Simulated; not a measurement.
# Si2P (doublet): the correlation ladder, cc-pVDZ

Aim: climb from Hartree-Fock through coupled cluster for Si2P (doublet) at one geometry and basis, and see what each rung misses.

The runs use an electronic-structure code, Gaussian basis; cc-pVDZ, core rule «outside noble gas», up to 15 orbitals frozen.

Plan: UHF; CCSD(T) on ROHF; CCSD(T) on UHF; BCCD(T) on ROHF; CISD; CCSDT(Q) on ROHF; CCSDT(Q) on UHF.

25 further runs of the same task are left out: 2 for a known fault of the program, 11 that didn't finish, 12 set aside as unsound or not needed.

## 1. The geometry

The geometry is a PBE0/def2-TZVP stationary point (not a proven minimum) of the parent state, kept for this charge and spin.

3 atoms, charge 0, spin multiplicity 2.

Atoms are counted from 1 here; the program's logs count them from 0.

Bond lengths: Si1–P2 2.159 Å, P2–Si3 2.159 Å. Angles: Si1–P2–Si3 180.0°.

In the tables R marks a restricted open-shell determinant and U an unrestricted one; energies count from the table's Hartree-Fock row.

## 2. UHF

Input file in.yaml:

```yaml
crystal:
  periodic: [false, false, false]
  atoms:
    - {symbol: Si, position_ang: [0.000000, 0.000000, 2.159500]}
    - {symbol: P, position_ang: [0.000000, 0.000000, 0.000000]}
    - {symbol: Si, position_ang: [0.000000, 0.000000, -2.159500]}
basis:
  gaussian: {orbitals: cc-pVDZ}
magnetization: {spin_polarized: true, initial_magnetization: 1}
hamiltonian: {xc: hf}
output: {orbitals: {seedname: orbitals}}
```

The run is started by

```sh
dft run in.yaml --threads 1 --pin off --events-out ev --progress --plain --max-ram 2393MiB
```

Output:

```text
Functional definition: HF
  name "HF"
  cite "Fock, Z. Phys. 61, 126 (1930) doi:10.1007/BF01340294"
  parent pbe
  exchange = exact_x
  correlation = 0
562 factors; integrals over basis functions are off by at most 7.8e-4 eV
mean field evaluation 1: about -24992.3014 eV, gradient 9.5e0 eV
mean field evaluation 2: about -24992.4927 eV, gradient 9.6e0 eV
mean field evaluation 4: about -24993.7067 eV, gradient 2.2e0 eV
mean field evaluation 8: about -24994.0561 eV, gradient 1.6e-1 eV
mean field evaluation 16: about -24987.6804 eV, gradient 1.4e1 eV
mean field evaluation 32: about -24993.2124 eV, gradient 3.2e0 eV
mean field evaluation 64: about -24991.0487 eV, gradient 9.6e0 eV
mean field evaluation 96: about -24991.3155 eV, gradient 8.7e0 eV
mean field evaluation 128: about -24991.3067 eV, gradient 9.5e-3 eV
mean field evaluation 160: about -24984.8623 eV, gradient 1.3e1 eV
mean field -24994.05760677 eV, -918.5146754680 hartree, gradient 1.4e-5 eV, S^2 1.122059; 3 other end points of the search recorded, 0 dependent functions left out
reference -24994.05760677 eV, -918.5146754680 hartree; 22, 21 occupied and 32, 33 virtual orbitals, 562 factors
Total energy: -24994.05760677 eV, -918.5146754680 hartree
```

Wall time 1.9 s (1 thread of Arm Neoverse V2, shared host).

From the report: ⟨S²⟩ of the determinant 1.122 (pure doublet: 0.75).

## 3. CCSD(T) on ROHF

in.yaml: that of step 2 with these lines changed.

```diff
@@ -8,4 +8,3 @@
   gaussian: {orbitals: cc-pVDZ}
-magnetization: {spin_polarized: true, initial_magnetization: 1}
-hamiltonian: {xc: hf}
-output: {orbitals: {seedname: orbitals}}
+magnetization: {spin_polarized: false, initial_magnetization: 1}
+correlation: {method: ccsd_t, electrons: outside_noble_gas}
```

The command is unchanged.

Output (excerpt; [...] marks lines left out):

```text
Functional definition: HF
  name "HF"
  cite "Fock, Z. Phys. 61, 126 (1930) doi:10.1007/BF01340294"
  parent pbe
[...]
562 factors; integrals over basis functions are off by at most 7.8e-4 eV
[...]
mean field -24993.46106542 eV, -918.4927529777 hartree, gradient 1.8e-6 eV, S^2 0.750000; 15 other end points of the search recorded, 0 dependent functions left out
[...]
determinant -24993.46106542 eV, -918.4927529777 hartree, with singles and doubles -25001.87802287 eV, -918.8020704587 hartree
determinant -24993.42631023 eV, -918.4914757483 hartree, with singles and doubles -25001.89202056 eV, -918.8025848647 hartree
determinant -24991.19811622 eV, -918.4095911284 hartree, with singles and doubles -24999.29545436 eV, -918.7071628168 hartree
determinant -24990.58169835 eV, -918.3869381899 hartree, with singles and doubles -24999.50929945 eV, -918.7150214787 hartree
[...]
determinant -24990.05682001 eV, -918.3676492663 hartree, with singles and doubles -24998.62334311 eV, -918.6824631837 hartree
determinant -24990.04537770 eV, -918.3672287694 hartree, with singles and doubles -24998.86262161 eV, -918.6912565064 hartree
determinant -24993.46106542 eV, -918.4927529777 hartree, with singles and doubles -25001.89003992 eV, -918.8025120773 hartree
determinant -24993.42631023 eV, -918.4914757483 hartree, with singles and doubles -25001.89215057 eV, -918.8025896421 hartree
[...]
15 core orbitals not correlated: weight in the atoms' cores, before any rotation towards them, 1.000 or more for the frozen orbitals, at most 0.000 for the correlated occupied ones
reference -24993.42631023 eV, -918.4914757483 hartree; 7, 6 occupied and 32, 33 virtual orbitals, 562 factors
second order -7.58634448 eV of doubles, -0.13902798 eV of singles
cycle   1  -8.46584058 eV  change   -2.4e-7 eV  update   1.2e-6
perturbative correction -0.58616020 eV, -0.0215409901 hartree
Total energy: -25002.47831101 eV, -918.8241306412 hartree
```

Run time: 8.5 s. Hardware: 1 thread of Arm Neoverse V2, shared host.

From the report: correlation -9.0520 eV; T1 0.039; largest double amplitude 0.11.

## 4. CCSD(T) on UHF

in.yaml: that of step 3 with these lines changed.

```diff
@@ -8,3 +8,3 @@
   gaussian: {orbitals: cc-pVDZ}
-magnetization: {spin_polarized: false, initial_magnetization: 1}
+magnetization: {spin_polarized: true, initial_magnetization: 1}
 correlation: {method: ccsd_t, electrons: outside_noble_gas}
```

Launched as before.

Output (excerpt; [...] marks lines left out):

```text
Functional definition: HF
  name "HF"
  cite "Fock, Z. Phys. 61, 126 (1930) doi:10.1007/BF01340294"
  parent pbe
[...]
562 factors; integrals over basis functions are off by at most 7.8e-4 eV
[...]
mean field -24994.05760677 eV, -918.5146754680 hartree, gradient 4.1e-6 eV, S^2 1.122060; 10 other end points of the search recorded, 0 dependent functions left out
determinant -24994.05760677 eV, -918.5146754680 hartree, with singles and doubles -25001.93306949 eV, -918.8040933848 hartree
determinant -24992.41853572 eV, -918.4544407179 hartree, with singles and doubles -24999.90749571 eV, -918.7296549212 hartree
15 core orbitals not correlated: weight in the atoms' cores, before any rotation towards them, 1.000 or more for the frozen orbitals, at most 0.000 for the correlated occupied ones
reference -24994.05760677 eV, -918.5146754680 hartree; 7, 6 occupied and 32, 33 virtual orbitals, 562 factors
second order -6.61399634 eV of doubles, -0.00000000 eV of singles
cycle   1  -7.87647009 eV  change   -1.0e-3 eV  update   3.7e-3
[...]
cycle   8  -7.88316768 eV  change    1.3e-5 eV  update   1.3e-5
perturbative correction -0.50751111 eV, -0.0186506894 hartree
Total energy: -25002.44828556 eV, -918.8230272264 hartree
```

Wall time 6.5 s (1 thread of Arm Neoverse V2, shared host).

From the report: ⟨S²⟩ of the determinant 1.122 (pure doublet: 0.75); correlation -8.3907 eV; T1 0.056; largest double amplitude 0.10.

## 5. BCCD(T) on ROHF

in.yaml: that of step 4 with these lines changed.

```diff
@@ -8,3 +8,3 @@
   gaussian: {orbitals: cc-pVDZ}
-magnetization: {spin_polarized: true, initial_magnetization: 1}
-correlation: {method: ccsd_t, electrons: outside_noble_gas}
+magnetization: {spin_polarized: false, initial_magnetization: 1}
+correlation: {method: bccd_t, electrons: outside_noble_gas}
```

The command is unchanged.

Output (excerpt; [...] marks lines left out):

```text
Functional definition: HF
  name "HF"
  cite "Fock, Z. Phys. 61, 126 (1930) doi:10.1007/BF01340294"
  parent pbe
[...]
562 factors; integrals over basis functions are off by at most 7.8e-4 eV
[...]
mean field -24993.46106542 eV, -918.4927529777 hartree, gradient 1.8e-6 eV, S^2 0.750000; 15 other end points of the search recorded, 0 dependent functions left out
[...]
determinant -24993.46106542 eV, -918.4927529777 hartree, with singles and doubles -25001.87802287 eV, -918.8020704587 hartree
determinant -24993.42631023 eV, -918.4914757483 hartree, with singles and doubles -25001.89202056 eV, -918.8025848647 hartree
determinant -24991.19811622 eV, -918.4095911284 hartree, with singles and doubles -24999.29545436 eV, -918.7071628168 hartree
determinant -24990.58169835 eV, -918.3869381899 hartree, with singles and doubles -24999.50929945 eV, -918.7150214787 hartree
[...]
determinant -24990.04537770 eV, -918.3672287694 hartree, with singles and doubles -24998.86262161 eV, -918.6912565064 hartree
determinant -24993.46106542 eV, -918.4927529777 hartree, with singles and doubles -25001.89003992 eV, -918.8025120773 hartree
determinant -24993.42631023 eV, -918.4914757483 hartree, with singles and doubles -25001.89215057 eV, -918.8025896421 hartree
[...]
15 core orbitals not correlated: weight in the atoms' cores, before any rotation towards them, 1.000 or more for the frozen orbitals, at most 0.000 for the correlated occupied ones
reference -24993.42631023 eV, -918.4914757483 hartree; 7, 6 occupied and 32, 33 virtual orbitals, 562 factors
second order -7.58634448 eV of doubles, -0.13902798 eV of singles
cycle   1  -8.44303709 eV  change    2.3e-2 eV  update   2.0e-2
[...]
cycle  10  -8.45249048 eV  change   -1.9e-6 eV  update   1.4e-5
perturbative correction -0.59213374 eV, -0.0217605137 hartree
Total energy: -25002.47093445 eV, -918.8238595577 hartree
```

Run time: 9.5 s. Hardware: 1 thread of Arm Neoverse V2, shared host.

From the report: correlation -9.0446 eV; largest double amplitude 0.10.

## 6. CISD

in.yaml: that of step 5 with these lines changed.

```diff
@@ -9,2 +9,2 @@
 magnetization: {spin_polarized: false, initial_magnetization: 1}
-correlation: {method: bccd_t, electrons: outside_noble_gas}
+correlation: {active_space: {ras: {orbitals: [6, 1, 32], electrons: 13, max_holes: 2, max_particles: 2}, fixed_orbitals: true}}
```

The command is unchanged.

Output:

```text
Functional definition: HF
  name "HF"
  cite "Fock, Z. Phys. 61, 126 (1930) doi:10.1007/BF01340294"
  parent pbe
  exchange = exact_x
  correlation = 0
562 factors; integrals over basis functions are off by at most 7.8e-4 eV
mean field evaluation 1: about -24992.3223 eV, gradient 1.3e1 eV
mean field evaluation 2: about -24992.5114 eV, gradient 1.3e1 eV
mean field evaluation 4: about -24993.3887 eV, gradient 1.7e0 eV
mean field evaluation 8: about -24993.4258 eV, gradient 1.4e-1 eV
mean field evaluation 16: about -24993.4263 eV, gradient 3.6e-4 eV
mean field evaluation 32: about -24993.4611 eV, gradient 1.7e-6 eV
mean field evaluation 64: about -24993.4389 eV, gradient 5.4e-1 eV
mean field evaluation 96: about -24992.3223 eV, gradient 1.3e1 eV
mean field -24993.46106542 eV, -918.4927529777 hartree, gradient 1.8e-6 eV, S^2 0.750000; 10 other end points of the search recorded, 0 dependent functions left out
reference -24993.46106542 eV, -918.4927529777 hartree; 22, 21 occupied and 32, 33 virtual orbitals, 562 factors
state -25000.67999928 eV, -918.7580439041 hartree
Total energy: -25000.67999928 eV, -918.7580439041 hartree
```

Wall time 6 s (1 thread of Arm Neoverse V2, shared host).

From the report: 25,939 determinants.

## 7. CCSDT(Q) on ROHF

in.yaml: that of step 6 with these lines changed.

```diff
@@ -9,2 +9,2 @@
 magnetization: {spin_polarized: false, initial_magnetization: 1}
-correlation: {active_space: {ras: {orbitals: [6, 1, 32], electrons: 13, max_holes: 2, max_particles: 2}, fixed_orbitals: true}}
+correlation: {method: ccsdt_q, electrons: outside_noble_gas}
```

Same command.

Output (excerpt; [...] marks lines left out):

```text
Functional definition: HF
  name "HF"
  cite "Fock, Z. Phys. 61, 126 (1930) doi:10.1007/BF01340294"
  parent pbe
[...]
1000 factors; integrals over basis functions are off by at most 1.6e-7 eV
[...]
mean field -24993.46111990 eV, -918.4927549800 hartree, gradient 1.9e-6 eV, S^2 0.750000; 15 other end points of the search recorded, 0 dependent functions left out
[...]
determinant -24993.46111990 eV, -918.4927549800 hartree, with singles and doubles -25001.87807982 eV, -918.8020725519 hartree
determinant -24993.42636578 eV, -918.4914777895 hartree, with singles and doubles -25001.89207768 eV, -918.8025869636 hartree
determinant -24991.19815552 eV, -918.4095925727 hartree, with singles and doubles -24999.29551565 eV, -918.7071650690 hartree
determinant -24990.58175208 eV, -918.3869401644 hartree, with singles and doubles -24999.50936370 eV, -918.7150238398 hartree
[...]
determinant -24990.04543366 eV, -918.3672308258 hartree, with singles and doubles -24998.86267907 eV, -918.6912586182 hartree
determinant -24993.46111990 eV, -918.4927549800 hartree, with singles and doubles -25001.89009711 eV, -918.8025141791 hartree
determinant -24993.42636578 eV, -918.4914777895 hartree, with singles and doubles -25001.89220715 eV, -918.8025917217 hartree
[...]
15 core orbitals not correlated: weight in the atoms' cores, before any rotation towards them, 1.000 or more for the frozen orbitals, at most 0.000 for the correlated occupied ones
reference -24993.42636578 eV, -918.4914777895 hartree; 7, 6 occupied and 32, 33 virtual orbitals, 1000 factors
second order -7.58636298 eV of doubles, -0.13902781 eV of singles
cycle   1  -7.89800081 eV  change   -1.6e-1 eV  update   1.7e-1
[...]
cycle  20  -9.08553502 eV  change    3.9e-7 eV  update   9.1e-7
perturbative correction -0.06832819 eV, -0.0025110145 hartree
Total energy: -25002.58022899 eV, -918.8278760578 hartree
```

Wall time 40 s (1 thread of Arm Neoverse V2, shared host); peak memory 0.51 GiB.

From the report: correlation -9.1539 eV; T1 0.039; largest double amplitude 0.14.

## 8. CCSDT(Q) on UHF

in.yaml: that of step 7 with these lines changed.

```diff
@@ -8,3 +8,3 @@
   gaussian: {orbitals: cc-pVDZ}
-magnetization: {spin_polarized: false, initial_magnetization: 1}
+magnetization: {spin_polarized: true, initial_magnetization: 1}
 correlation: {method: ccsdt_q, electrons: outside_noble_gas}
```

Same command.

Output (excerpt; [...] marks lines left out):

```text
Functional definition: HF
  name "HF"
  cite "Fock, Z. Phys. 61, 126 (1930) doi:10.1007/BF01340294"
  parent pbe
[...]
1000 factors; integrals over basis functions are off by at most 1.6e-7 eV
[...]
mean field -24994.05765998 eV, -918.5146774234 hartree, gradient 4.2e-6 eV, S^2 1.122057; 10 other end points of the search recorded, 0 dependent functions left out
determinant -24994.05765998 eV, -918.5146774234 hartree, with singles and doubles -25001.93312698 eV, -918.8040954977 hartree
determinant -24992.41860160 eV, -918.4544431392 hartree, with singles and doubles -24999.90756394 eV, -918.7296574287 hartree
15 core orbitals not correlated: weight in the atoms' cores, before any rotation towards them, 1.000 or more for the frozen orbitals, at most 0.000 for the correlated occupied ones
reference -24994.05765998 eV, -918.5146774234 hartree; 7, 6 occupied and 32, 33 virtual orbitals, 1000 factors
second order -6.61401591 eV of doubles, -0.00000000 eV of singles
cycle   1  -7.20950855 eV  change   -6.0e-1 eV  update   1.5e-1
[...]
cycle  22  -8.46932819 eV  change   -1.0e-7 eV  update   9.6e-7
perturbative correction -0.07037053 eV, -0.0025860695 hartree
Total energy: -25002.59735870 eV, -918.8285055631 hartree
```

Wall time 34 s (1 thread of Arm Neoverse V2, shared host); peak memory 0.42 GiB.

From the report: ⟨S²⟩ of the determinant 1.122 (pure doublet: 0.75); correlation -8.5397 eV; T1 0.064; largest double amplitude 0.14.

## 9. All levels against the top one

No level here is safe as a reference; RCCSDT(Q) serves as a yardstick only. Rows without a time come out of other runs: HF, MP2 and CCSD of CCSD(T), CCSDT of CCSDT(Q).

Differences are taken before rounding.

| method | energy from the lowest RHF (kcal/mol) | from RCCSDT(Q) (kcal/mol) | time |
| --- | --- | --- | --- |
| RHF | 0.00 | +210.29 |  |
| UHF | -13.76 | +196.54 |  |
| RMP2 | -177.35 | +32.94 |  |
| UMP2 | -166.28 | +44.01 |  |
| CISD | -166.47 | +43.82 | 6 s |
| RCCSD | -194.43 | +15.87 |  |
| UCCSD | -195.55 | +14.75 |  |
| RCCSD(T) | -207.94 | +2.35 | 8.5 s |
| UCCSD(T) | -207.25 | +3.04 | 6.5 s |
| BCCD(T) | -207.77 | +2.52 | 9.5 s |
| RCCSDT | -208.72 | +1.58 |  |
| UCCSDT | -209.07 | +1.23 |  |
| RCCSDT(Q) | -210.29 | 0 | 40 s |
| UCCSDT(Q) | -210.69 | -0.40 | 34 s |

Among the levels timed on like hardware and quicker than the yardstick, those that no quicker one beats, quickest first: CISD (6 s, +43.82 kcal/mol); UCCSD(T) (6.5 s, +3.04 kcal/mol); RCCSD(T) (8.5 s, +2.35 kcal/mol); UCCSDT(Q) (34 s, -0.40 kcal/mol).

## 10. Results

| quantity | value |
| --- | --- |
| RCCSDT(Q) below the RHF energy | -9.1192 eV |
| RMP2 from RCCSDT(Q) | +32.94 kcal/mol |
| UMP2 from RCCSDT(Q) | +44.01 kcal/mol |
| RCCSD from RCCSDT(Q) | +15.87 kcal/mol |
| RCCSD(T) from RCCSDT(Q) | +2.35 kcal/mol |
| UCCSD(T) from RCCSDT(Q) | +3.04 kcal/mol |
| UCCSDT(Q) from RCCSDT(Q) | -0.40 kcal/mol |
| T1 diagnostic | 0.039 |

In words: RCCSD(T) misses by +2.35 kcal/mol, 1.1 % of the correlation energy. CCSD(T) misses by +2.35 kcal/mol on the restricted determinant and by +3.04 kcal/mol on the unrestricted one; the two need not hold the same state or core. Coupled cluster took another determinant than the lowest Hartree-Fock one. Warnings: spin contamination; coupled cluster took another determinant than the lowest.
